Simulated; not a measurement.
Property card for HfO2

HfO2:
```xyz
12
Lattice="5.0474 0.0000 0.0000 0.0000 5.1399 0.0000 -0.8683 0.0000 5.1432" Properties=species:S:1:pos:R:3 pbc="T T T"
Hf     1.2212     0.2198     1.0715
Hf     3.3920     2.7897     1.5001
Hf     2.9579     4.9201     4.0717
Hf     0.7871     2.3502     3.6431
O      0.0745     1.7516     1.7374
O      4.5387     4.3216     0.8342
O      4.1046     3.3883     3.4058
O     -0.3596     0.8183     4.3090
O      1.8346     3.8986     2.4753
O      2.7786     1.3286     0.0963
O      2.3445     1.2413     2.6679
O      1.4005     3.8112     5.0469
```

Space group P2_1/c (No. 14); conventional cell a = 5.047 Å, b = 5.140 Å, c = 5.216 Å, α = γ = 90.00°, β = 99.58°.

Method: DFT-LDA with PAW potentials. The cell and atoms are relaxed at this level. Other levels are named where they apply.

Cell and energy:

```json
{
  "volume_per_atom": "11.12 Å³",
  "density": "10.48 g/cm³",
  "Formation energy from the elements (no fitted shifts)": "-355 kJ/mol of atoms"
}
```

Electronic structure:

```json
{
 "band_gap": "3.94 eV (indirect)",
 "valence_band_maximum": "at Γ",
 "conduction_band_minimum": "at Y2 (k = 0.500, 0.000, 0.000 in fractions of the reciprocal vectors)",
 "smallest_direct_gap_on_the_standard_path": "4.05 eV",
 "electron_effective_mass": "0.92, 0.92, 3.2 mₑ (principal values)",
 "hole_effective_mass": "1.8, 2.9, 15 mₑ (principal values)"
}
```

Mechanics:

```json
{
 "Elastic constants (relaxed ions, GPa)": "C11 = 336, C22 = 453, C33 = 275, C12 = 184, C13 = 98.5, C23 = 166, C44 = 103, C55 = 100, C66 = 152, C15 = 52.4, C25 = -9.0, C35 = 21.1, C46 = -10.3",
 "mechanical_stability": "stable (all eigenvalues of C positive)",
 "hill_bulk_and_shear_moduli": "203 and 106 GPa",
 "Young's modulus": "271 GPa",
 "Poisson's ratio": "0.28",
 "debye_temperature_from_the_elastic_constants": "473 K"
}
```

Dielectric response:

```json
{
  "Electronic dielectric constant ε∞ (DFPT)": "5.07 (xx), 5.10 (yy), 4.76 (zz)",
  "Static dielectric constant ε0 (ions relaxed, cell fixed)": "19.9 (xx), 18.2 (yy), 14.6 (zz)",
  "Born charges (a third of the trace)": "Hf +5.16, O -2.60 to -2.56 e"
}
```

Phonons:

```json
{
 "Highest zone-centre frequency (without LO–TO term)": "772 cm⁻¹",
 "zone_centre_stability": "no imaginary mode at Γ"
}
```

Measured values beside these (the calculation is for a static lattice, so differences also hold thermal and zero-point effects unless the basis says static lattice):

| quantity | measured | LDA | basis and source |
|---|---|---|---|
| gap (eV) | 5.70 | 3.94 (no spin–orbit coupling) | temperature not stated; as given in Kamal Choudhary, Qin Zhang, Andrew C.E. Reid et al., Scientific Data (2018), arXiv:1804.01032 |

The LDA relaxation kept the symmetry of its start. The run is not spin-polarised. The references are the lowest solids computed at this level, not always the standard phases (solids in place of the gases). Scalar-relativistic: spin–orbit coupling is off unless named, which matters more the heavier the elements.

Potentials: the later of the program's two PAW sets.
